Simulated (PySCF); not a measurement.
# CH2F (SMILES [CH2]F): UPBE/STO-6G

Aim: the energy change on altering one bond length of CH2F at UPBE/STO-6G, from 2 runs. Input form: a Python script.

The calculation is run with PySCF 2.14.0.

9 further runs of the same task are left out: 9 set aside as unsound or not needed.

## (1) The molecule

CH2F has 4 atoms, charge 0, and is taken as a doublet. As SMILES, `[CH2]F`. The shape is that of a PBE0-D4/def2-TZVP optimisation.

Bond lengths: C1–F2 1.331 Å, C1–H3 1.082 Å, C1–H4 1.082 Å. Angles: F2–C1–H3 115.1°, F2–C1–H4 115.1°, H3–C1–H4 124.6°.

## (2) The energy at UPBE/STO-6G

File run.py:

```python
from pyscf import gto, dft

mol = gto.M(
    atom='''
C     -0.030100    -0.057600    -0.131100
F      0.950000     0.694000     0.364600
H     -0.946900     0.472300    -0.352500
H      0.027000    -1.108700     0.119000
''',
    max_memory=1860,
    spin=1,
    basis='sto-6g',
    verbose=4,
)

mf = dft.UKS(mol, xc='pbe')
mf.grids.level = 5
mf.conv_tol = 1e-10
mf.kernel()
if not mf.converged:
    mf = mf.newton().run(mf.mo_coeff, mf.mo_occ)

energy = mf.e_tot
print(f'total energy: {energy:.8f} hartree')
```

Command:

```console
$ OMP_NUM_THREADS=1 python run.py
```

Log:

```text
PySCF version 2.14.0

[INPUT] num. atoms = 4
[INPUT] num. electrons = 17
[INPUT] charge = 0
[INPUT] spin (= nelec alpha-beta = 2S) = 1
[INPUT] symmetry False subgroup None
[INPUT] Mole.unit = angstrom
[INPUT] Symbol           X                Y                Z      unit          X                Y                Z       unit  Magmom
[INPUT]  1 C     -0.030100000000  -0.057600000000  -0.131100000000 AA   -0.056880756349  -0.108848224775  -0.247743094930 Bohr   0.0
[INPUT]  2 F      0.950000000000   0.694000000000   0.364600000000 AA    1.795239818337   1.311469930448   0.688994145016 Bohr   0.0
[INPUT]  3 H     -0.946900000000   0.472300000000  -0.352500000000 AA   -1.789381667351   0.892517648632  -0.666128458909 Bohr   0.0
[INPUT]  4 H      0.027000000000  -1.108700000000   0.119000000000 AA    0.051022605363  -2.095139354305   0.224877408823 Bohr   0.0

nuclear repulsion = 32.2861446542475
number of shells = 8
number of NR pGTOs = 72
number of NR cGTOs = 12
basis = sto-6g
ecp = {}

******** <class 'pyscf.dft.uks.UKS'> ********
method = UKS
initial guess = minao
damping factor = 0
level_shift factor = 0
DIIS = <class 'pyscf.scf.diis.CDIIS'>
diis_start_cycle = 1
diis_space = 8
diis_damp = 0
SCF conv_tol = 1e-10
SCF conv_tol_grad = None
SCF max_cycles = 50
direct_scf = True
direct_scf_tol = 1e-13
number electrons alpha = 9  beta = 8
XC library pyscf.dft.libxc version 7.0.0
    S. Lehtola, C. Steigemann, M. J.T. Oliveira, and M. A.L. Marques.,  SoftwareX 7, 1–5 (2018)
XC functionals = pbe
    J. P. Perdew, K. Burke, and M. Ernzerhof.,  Phys. Rev. Lett. 77, 3865 (1996)
    J. P. Perdew, K. Burke, and M. Ernzerhof.,  Phys. Rev. Lett. 78, 1396 (1997)
    J. P. Perdew, K. Burke, and M. Ernzerhof.,  Phys. Rev. Lett. 77, 3865 (1996)
    J. P. Perdew, K. Burke, and M. Ernzerhof.,  Phys. Rev. Lett. 78, 1396 (1997)
radial grids:
    Treutler-Ahlrichs [JCP 102, 346 (1995); DOI:10.1063/1.469408] (M4) radial grids

becke partition: Becke, JCP 88, 2547 (1988); DOI:10.1063/1.454033
pruning grids: <function nwchem_prune>
grids dens level: 5
symmetrized grids: False
atomic radii adjust function: <function treutler_atomic_radii_adjust>
small_rho_cutoff = 0
Set gradient conv threshold to 1e-05
tot grids = 133936
init E= -138.414179171322
[... the frontier-level lines of each cycle are left out ...]

cycle= 1 E= -138.271926691694  delta_E= 0.142  |g|= 0.172  |ddm|= 1.73
cycle= 2 E= -138.202427297566  delta_E= 0.0695  |g|= 0.385  |ddm|= 0.722
cycle= 3 E= -138.295906604995  delta_E= -0.0935  |g|= 0.0175  |ddm|= 0.459
cycle= 4 E= -138.296155900136  delta_E= -0.000249  |g|= 0.00393  |ddm|= 0.036
cycle= 5 E= -138.296168682157  delta_E= -1.28e-05  |g|= 0.000773  |ddm|= 0.00766
cycle= 6 E= -138.296169372122  delta_E= -6.9e-07  |g|= 0.000249  |ddm|= 0.00227
cycle= 7 E= -138.296169427897  delta_E= -5.58e-08  |g|= 1.42e-05  |ddm|= 0.000499
cycle= 8 E= -138.296169428132  delta_E= -2.35e-10  |g|= 1.88e-06  |ddm|= 4.68e-05
cycle= 9 E= -138.296169428136  delta_E= -3.47e-12  |g|= 8.81e-08  |ddm|= 3.47e-06
Extra cycle  E= -138.296169428136  delta_E=    0  |g|= 1.28e-07  |ddm|= 3.56e-07
converged SCF energy = -138.296169428136  <S^2> = 0.75163668  2S+1 = 2.001636
total energy: -138.29616943 hartree
```

Run time: 4.5 s. Hardware: 1 thread of AMD EPYC 7B13 (Zen 3), shared host; peak memory 0.17 GiB.

## (3) The distorted shape

File calc.py:

```python
from pyscf import gto, dft

mol = gto.M(
    atom='''
C     -0.058648     0.467922    -0.256143
F      0.921452     1.219522     0.239557
H     -0.975448     0.997822    -0.477543
H      0.027000    -1.108700     0.119000
''',
    spin=1,
    max_memory=1860,
    charge=0,
    verbose=4,
    basis='sto-6g',
)

mf = dft.UKS(mol)
mf.xc = 'pbe'
mf.grids.level = 5
mf.conv_tol = 1e-10
mf.kernel()
if not mf.converged:
    mf = mf.newton().run(mf.mo_coeff, mf.mo_occ)

etot = mf.e_tot
print(f'total energy: {etot:.8f} hartree')
```

Command:

```console
$ OMP_NUM_THREADS=1 python calc.py
```

Log:

```text
PySCF version 2.14.0

[INPUT] num. atoms = 4
[INPUT] num. electrons = 17
[INPUT] charge = 0
[INPUT] spin (= nelec alpha-beta = 2S) = 1
[INPUT] symmetry False subgroup None
[INPUT] Mole.unit = angstrom
[INPUT] Symbol           X                Y                Z      unit          X                Y                Z       unit  Magmom
[INPUT]  1 C     -0.058648000000   0.467922000000  -0.256143000000 AA   -0.110828657753   0.884244427659  -0.484040118724 Bohr   0.0
[INPUT]  2 F      0.921452000000   1.219522000000   0.239557000000 AA    1.741291916933   2.304562582882   0.452697121222 Bohr   0.0
[INPUT]  3 H     -0.975448000000   0.997822000000  -0.477543000000 AA   -1.843329568755   1.885610301066  -0.902425482703 Bohr   0.0
[INPUT]  4 H      0.027000000000  -1.108700000000   0.119000000000 AA    0.051022605363  -2.095139354305   0.224877408823 Bohr   0.0

nuclear repulsion = 30.8243365537921
number of shells = 8
number of NR pGTOs = 72
number of NR cGTOs = 12
basis = sto-6g
ecp = {}

******** <class 'pyscf.dft.uks.UKS'> ********
method = UKS
initial guess = minao
damping factor = 0
level_shift factor = 0
DIIS = <class 'pyscf.scf.diis.CDIIS'>
diis_start_cycle = 1
diis_space = 8
diis_damp = 0
SCF conv_tol = 1e-10
SCF conv_tol_grad = None
SCF max_cycles = 50
direct_scf = True
direct_scf_tol = 1e-13
number electrons alpha = 9  beta = 8
XC library pyscf.dft.libxc version 7.0.0
    S. Lehtola, C. Steigemann, M. J.T. Oliveira, and M. A.L. Marques.,  SoftwareX 7, 1–5 (2018)
XC functionals = pbe
    J. P. Perdew, K. Burke, and M. Ernzerhof.,  Phys. Rev. Lett. 77, 3865 (1996)
    J. P. Perdew, K. Burke, and M. Ernzerhof.,  Phys. Rev. Lett. 78, 1396 (1997)
    J. P. Perdew, K. Burke, and M. Ernzerhof.,  Phys. Rev. Lett. 77, 3865 (1996)
    J. P. Perdew, K. Burke, and M. Ernzerhof.,  Phys. Rev. Lett. 78, 1396 (1997)
radial grids:
    Treutler-Ahlrichs [JCP 102, 346 (1995); DOI:10.1063/1.469408] (M4) radial grids

becke partition: Becke, JCP 88, 2547 (1988); DOI:10.1063/1.454033
pruning grids: <function nwchem_prune>
grids dens level: 5
symmetrized grids: False
atomic radii adjust function: <function treutler_atomic_radii_adjust>
small_rho_cutoff = 0
Set gradient conv threshold to 1e-05
tot grids = 133936
init E= -138.254118880815
[... the frontier-level lines of each cycle are left out ...]

cycle= 1 E= -138.187697721546  delta_E= 0.0664  |g|= 0.177  |ddm|=  1.7
cycle= 2 E= -138.046651353767  delta_E= 0.141  |g|= 0.535  |ddm|= 0.894
cycle= 3 E= -138.21458198113  delta_E= -0.168  |g|= 0.0239  |ddm|= 0.631
cycle= 4 E= -138.215095481913  delta_E= -0.000514  |g|= 0.00903  |ddm|= 0.0732
cycle= 5 E= -138.215177756002  delta_E= -8.23e-05  |g|= 0.00595  |ddm|= 0.0313
cycle= 6 E= -138.215219746844  delta_E= -4.2e-05  |g|= 0.00152  |ddm|= 0.0122
cycle= 7 E= -138.215226106228  delta_E= -6.36e-06  |g|= 0.000314  |ddm|= 0.00785
cycle= 8 E= -138.215226501694  delta_E= -3.95e-07  |g|= 0.000117  |ddm|= 0.00236
cycle= 9 E= -138.215226518851  delta_E= -1.72e-08  |g|= 1.81e-05  |ddm|= 0.000403
cycle= 10 E= -138.215226519417  delta_E= -5.65e-10  |g|= 5.53e-06  |ddm|= 8.41e-05
cycle= 11 E= -138.215226519447  delta_E= -3.08e-11  |g|= 5.02e-07  |ddm|= 1.19e-05
Extra cycle  E= -138.215226519447  delta_E= 2.27e-13  |g|= 8.43e-07  |ddm|= 1.84e-06
converged SCF energy = -138.215226519447  <S^2> = 0.75458473  2S+1 = 2.0045795
total energy: -138.21522652 hartree
```

Wall time 4.8 s (1 thread of AMD EPYC 7B13 (Zen 3), shared host); peak memory 0.17 GiB.

## (4) Summary of results

At UPBE/STO-6G:

```
                                                         quantity          value
                                        first shape: total energy  -138.29617 Eh
                                       first shape: dipole moment         0.38 D
                  first shape: HOMO energy (highest over α and β)       -1.31 eV
                   first shape: LUMO energy (lowest over α and β)        1.03 eV
                                                first shape: ⟨S²⟩          0.752
                                    distorted shape: total energy  -138.21523 Eh
                                   distorted shape: dipole moment         0.48 D
              distorted shape: HOMO energy (highest over α and β)       -1.36 eV
               distorted shape: LUMO energy (lowest over α and β)        1.07 eV
                                            distorted shape: ⟨S²⟩          0.755
energy change with the C1–H4 bond stretched from 1.082 to 1.623 Å       2.203 eV
```

What this shows: With the C1–H4 bond stretched from 1.082 to 1.623 Å the energy rises by 2.20 eV (51 kcal/mol). The first shape isn't relaxed at this level, so the change isn't measured from a minimum. The minimal basis adds a large error of its own. Mulliken charges (first shape) run from -0.11 on C1 to +0.07 on H3. Mulliken charges (distorted shape) run from -0.05 on C1 to +0.08 on H3.
